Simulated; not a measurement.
## Formation enthalpy of some intermetallic compounds

Method: HSE06 (PAW; the unnamed code). References are measured values at room or unstated temperature, uncorrected unless marked, so that the deviations hold thermal and zero-point effects besides the level's error. The table is a random draw of 10 from 12 solids with such references.

Values in eV/atom.

```tsv
solid	reference	HSE06	deviation (eV/atom)
antifluorite Mg₂Ge	-0.398	-0.323	+0.075
CsCl-type AuZn (cubic form, which distorts at low temperature)	-0.235	-0.259	-0.024
L1₂ (Cu3Au-type) Ni₃Al	-0.420	-0.472	-0.052
L1₀ (CuAu-type) CuAu	-0.093	-0.094	-0.001
L1₂ (Cu3Au-type) Al₃Sc	-0.451	-0.494	-0.043
CsCl-type FeAl (no starting moments)	-0.260	0.304	+0.564
L1₀ (CuAu-type) FePt	-0.238	-0.531	-0.293
CsCl-type TiCo (no starting moments)	-0.428	-0.097	+0.331
L1₀ (CuAu-type) TiAl	-0.38	-0.451	-0.071
CsCl-type CuZn	-0.124	-0.135	-0.011
```

Over these 10 solids the mean deviation is +0.048 eV/atom, the mean absolute deviation 0.147 eV/atom (median 0.061 eV/atom), and the worst case CsCl-type FeAl at +0.564 eV/atom; the value is below the reference in 7 of 10 cases. Over all 12, from unrounded values, the mean deviation is +0.034 eV/atom and the mean absolute deviation 0.128 eV/atom (median 0.057 eV/atom). Caveats on values not shown: exact exchange on metals is sensitive to the k mesh and can open a false gap (1); the run warned that the count of filled bands differs between k points (1).

Spin–orbit coupling is left out, also for the solids with elements from indium on (CsCl-type AuZn, L1₀ (CuAu-type) CuAu, L1₀ (CuAu-type) FePt); its size isn't shown.

Exact exchange on metals is sensitive to the k mesh. Formation is from the elements' reference phases, gases as molecules.

Differences are worked out from the printed values.

The solid named is at each level's own relaxed cell; a reference phase can be a single point on another level's cell. Caveats: exact exchange on metals is sensitive to the k mesh and can open a false gap (antifluorite Mg2Ge, a semiconductor, through its reference metal Mg, CsCl-type AuZn, L1₀ (CuAu-type) CuAu, L1₂ (Cu3Au-type) Al3Sc, CsCl-type FeAl, CsCl-type TiCo and 2 more); symmetry holds this phase in the static calculation, where it need not be a minimum (CsCl-type AuZn); the run warned that the count of filled bands differs between k points (antifluorite Mg2Ge, CsCl-type AuZn, L1₀ (CuAu-type) CuAu, L1₂ (Cu3Au-type) Al3Sc, CsCl-type FeAl, CsCl-type TiCo and 2 more). The unnamed code's density-functional and Hartree–Fock values are scalar-relativistic unless marked +SOC, with PAW data made under PBE.

Density-functional runs with spin start from parallel moments for L1₂ (Cu3Au-type) Ni3Al, parallel moments for L1₀ (CuAu-type) FePt. CsCl-type FeAl and TiCo were run without starting moments. A magnetic state, which HSE06 tends to favour, may lie lower, so their large positive deviations, and the means that hold them, need not be the level's own error.

Not in this set, of the intermetallic compounds with a reference value in our tables and a result at some level: 89 for no value at HSE06 (not run, a failed fit, an unstable or unbound cell, or a value held back for tests); 67 for a reference of another kind, counted apart; 62 for a run that failed a test (HSE06); 4 for a doubt noted on the run at HSE06; 1 for a run that ended without the magnetic order (HSE06); 1 for another kind of cell or another program. These can be a level's best or worst cases. At least 23 more with a reference value are held back for tests. Solids without a released value at any level aren't counted. Sums of energies from LAMMPS, tight-binding programs and other DFT programs aren't taken. Layered and molecular crystals are counted apart.

References as tabulated in Wang et al. (2021), doi:10.1038/s41598-021-94550-5; Nepal et al. (2020), arXiv:2007.11150; Nepal et al. (2019), arXiv:1905.09348; Zope and Mishin (2003), arXiv:cond-mat/0306298.
